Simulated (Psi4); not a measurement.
# B3LYP/6-31G(d) (Cartesian functions) run of PN (phosphorus nitride)

Aim: the vertical singlet–triplet gap of PN (phosphorus nitride) at B3LYP/6-31G* (Cartesian functions), from 2 runs. 

The results are computed with Psi4 1.11.

8 further runs of the same task are left out: 8 that didn't finish.

**The experiment to reproduce.**

From NIST CCCBDB, for the gas: dipole moment 2.75 D.

The results are compared with them further down.

### 1 The system as given

PN has 2 atoms, charge 0, and is taken as a singlet. As SMILES, `N#P`. Geometry: the measured bond length.

Bond lengths: N1–P2 1.491 Å.

### 2 Energy and gradient at B3LYP/6-31G(d) (Cartesian functions)

Input file run.py:

```python
import numpy as np
from ase.calculators.psi4 import Psi4
from ase import Atoms

atoms = Atoms(['N', 'P'], positions=[
    [0.000000, 0.000000, 0.000000],
    [0.000000, 0.000000, 1.490866],
])
calc = Psi4(atoms=atoms, method='b3lyp', basis='6-31G*', memory='1600MB', num_threads=1, charge=0, multiplicity=1, label='psi4-calc')
calc.psi4.set_options({'puream': False, 'e_convergence': 1e-09, 'd_convergence': 1e-08, 'scf_type': 'pk', 'dft_radial_points': 99, 'dft_spherical_points': 590})
atoms.calc = calc

forces = atoms.get_forces()
print(f'energy: {atoms.get_potential_energy():.6f} eV')
print('forces / eV A^-1')
print(np.round(forces, 5))
```

The run is started by

```sh
$ python run.py
```

psi4-calc.dat, shortened:

```text
[...]
  Running in c1 symmetry.
[...]
  Nuclear repulsion =   37.269350243650337
[...]
  Multiplicity = 1
[...]
  Nalpha       = 11
  Nbeta        = 11
[...]
    Number of basis functions: 34
[...]
   @RKS iter   1:  -395.69766166845949   -1.00668e-01   2.51078e-02 DIIS/ADIIS
[...]
   @RKS iter  11:  -396.06181336958281    0.00000e+00   1.50162e-10 DIIS
[...]
    Orbital Energies [Eh]
    ---------------------
    Doubly Occupied:
       1A    -77.126088     2A    -14.374505     3A     -6.601848
       4A     -4.763223     5A     -4.763223     6A     -4.759608
       7A     -0.855391     8A     -0.493762     9A     -0.334618
      10A     -0.334618    11A     -0.325640
[...]
  @RKS Final Energy:  -396.06181336958281
   => Energetics <=
    Nuclear Repulsion Energy =             37.2693502436503366
    One-Electron Energy =                -619.9051656199342233
    Two-Electron Energy =                 210.8052301654536791
    DFT Exchange-Correlation Energy =     -24.2312281587526037
    Empirical Dispersion Energy =           0.0000000000000000
    VV10 Nonlocal Energy =                  0.0000000000000000
    Total Energy =                       -396.0618133695828078
[...]
 Multipole Moments:
 ------------------------------------------------------------------------------------
     Multipole            Electronic (a.u.)      Nuclear  (a.u.)        Total (a.u.)
 ------------------------------------------------------------------------------------
 L = 1.  Multiply by 2.5417464519 to convert [e a0] to [Debye]
 Dipole X            :          0.0000000            0.0000000            0.0000000
 Dipole Y            :          0.0000000            0.0000000            0.0000000
 Dipole Z            :          1.3919097           -0.4240837            0.9678260
 Magnitude           :                                                    0.9678260
[...]
  -Total Gradient:
     Atom            X                  Y                   Z
    ------   -----------------  -----------------  -----------------
       1       -0.000000000000    -0.000000000000     0.004864038097
       2        0.000000000000    -0.000000000000    -0.004862713335
[...]
```

On the terminal:

```text
energy: -10777.390893 eV
forces / eV A^-1
[[ 0.       0.      -0.25012]
 [-0.       0.       0.25005]]
```

Wall time 2.7 s (1 thread of Intel Xeon 6975P-C (Granite Rapids), shared host); peak memory 0.32 GiB.

### 3 The triplet: the energy at UB3LYP/6-31G(d) (Cartesian functions)

Input file input.inp:

```
memory 1.6 GB

molecule system {
  0 3
  N      0.000000     0.000000     0.000000
  P      0.000000     0.000000     1.490866
  units angstrom
  symmetry c1
}

set basis 6-31G*
set reference uks
set puream false
set e_convergence 1e-09
set d_convergence 1e-08
set scf_type pk
set dft_radial_points 99
set dft_spherical_points 590
set maxiter 100

result, w = energy('b3lyp', return_wfn=True)
oeprop(w, 'MULLIKEN_CHARGES', 'DIPOLE', 'QUADRUPOLE')
print_variables()
```

The run is started by

```sh
$ psi4 -n 1 input.inp input.out
```

input.out, shortened:

```text
[...]
  Running in c1 symmetry.
[...]
  Nuclear repulsion =   37.269350243650337
[...]
  Multiplicity = 3
[...]
  Nalpha       = 12
  Nbeta        = 10
[...]
    Number of basis functions: 34
[...]
   @UKS iter   1:  -395.60641502049106   -9.42159e-03   2.25767e-02 ADIIS/DIIS
[...]
   @UKS iter  14:  -395.91273517616497   -1.08002e-12   1.80104e-09 DIIS
[...]
   @S^2 Observed:                2.014073835E+00
[...]
  @UKS Final Energy:  -395.91273517616497
   => Energetics <=
    Nuclear Repulsion Energy =             37.2693502436503366
    One-Electron Energy =                -619.4828989040593115
    Two-Electron Energy =                 210.5408987233335552
    DFT Exchange-Correlation Energy =     -24.2400852390895025
    Empirical Dispersion Energy =           0.0000000000000000
    VV10 Nonlocal Energy =                  0.0000000000000000
    Total Energy =                       -395.9127351761649152
[...]
 Multipole Moments:
 ------------------------------------------------------------------------------------
     Multipole            Electronic (a.u.)      Nuclear  (a.u.)        Total (a.u.)
 ------------------------------------------------------------------------------------
 L = 1.  Multiply by 2.5417464519 to convert [e a0] to [Debye]
 Dipole X            :          0.0000000            0.0000000            0.0000000
 Dipole Y            :         -0.0000000            0.0000000           -0.0000000
 Dipole Z            :          0.9014588           -0.4240837            0.4773751
 Magnitude           :                                                    0.4773751
 L = 2.  Multiply by 1.3450342976 to convert [e a0^2] to [Debye ang]
 Quadrupole XX       :        -14.3357051            0.0000000          -14.3357051
 Quadrupole XY       :          0.7835890            0.0000000            0.7835890
[...]
  Mulliken Charges: (a.u.)
   Center  Symbol    Alpha    Beta     Spin     Total
       1     N     4.22021  3.06863  1.15158 -0.28884
       2     P     7.77979  6.93137  0.84842  0.28884
   Total alpha = 12.00000, Total beta = 10.00000, Total charge = -0.00000
  Variable Map:
  ----------------------------------------------------------------------------
  "CURRENT ENERGY"              =>    -395.912735176165
  "CURRENT REFERENCE ENERGY"    =>    -395.912735176165
  "DD SOLVATION ENERGY"         =>       0.000000000000
  "DFT FUNCTIONAL TOTAL ENERGY" =>    -395.912735176165
[...]
```

Wall time 3.6 s (1 thread of Intel Xeon 6975P-C (Granite Rapids), shared host); peak memory 0.3 GiB.

### 4 What came out

Level: B3LYP/6-31G* (Cartesian functions).

| quantity | value |
| --- | --- |
| singlet: total energy | -396.06181 Eh |
| singlet: dipole moment | 2.46 D |
| singlet: HOMO energy | -8.86 eV |
| singlet: LUMO energy | -2.26 eV |
| singlet: HOMO–LUMO gap | 6.60 eV |
| singlet: largest force on an atom | 0.250 eV/Å |
| triplet: total energy | -395.91274 Eh |
| triplet: dipole moment | 1.21 D |
| triplet: HOMO energy (highest over α and β) | -4.66 eV |
| triplet: ⟨S²⟩ | 2.014 |
| vertical energy of the triplet above the singlet | 4.057 eV |

At this shape the triplet lies 4.06 eV (94 kcal/mol) above the singlet. The largest force (singlet) is 0.25 eV/Å: the shape isn't a stationary point for this species at this level. At B3LYP/6-31G*: The measured dipole moment is 2.75 D (NIST CCCBDB); the computed value is 0.29 D (11 %) too low.
